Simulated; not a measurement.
## fcc Au

Computed with r²SCAN (plane waves, PAW).

Run with plane-wave cutoff 600 eV, 28×28×28 k mesh, Fermi–Dirac smearing of a width set by the program, scalar-relativistic PAW data made under PBE.

Cell (relaxed at this level):

Space group Fm-3m (No. 225); a = b = c = 4.125 Å, α = β = γ = 90.00°

```
atom  site  symmetry       x       y       z
----  ----  --------  ------  ------  ------
Au      4a      m-3m  0.0000  0.0000  0.0000
```
(The calculation used a cell of 1 atom; values per cell refer to that cell.)

```
Quantity                                          Value
---------------------------------------------  --------
elastic constant C11                            172 GPa
elastic constant C12                            144 GPa
elastic constant C44                           31.7 GPa
Voigt–Reuss–Hill bulk modulus                   153 GPa
Voigt–Reuss–Hill shear modulus (Hill average)  22.7 GPa
Young modulus                                  64.9 GPa
Poisson ratio                                     0.430
```

Measured, for comparison: elastic constant C11 202 GPa, elastic constant C12 170 GPa, elastic constant C44 45.4 GPa (0 K, extrapolated to 0 K; zero-point effects included; as tabulated in Malica and Corso (2021), arXiv:2109.00459). Computed (rounded) less measured: elastic constant C11 -15 %, elastic constant C12 -15 %, elastic constant C44 -30 %.

Elastic constants are with the ions relaxed.

Spin–orbit coupling is not included; it can shift volumes and moduli of such heavy elements.

Static lattice: no zero-point or thermal effects.

Cost on a shared machine: very roughly 11 core-minutes.
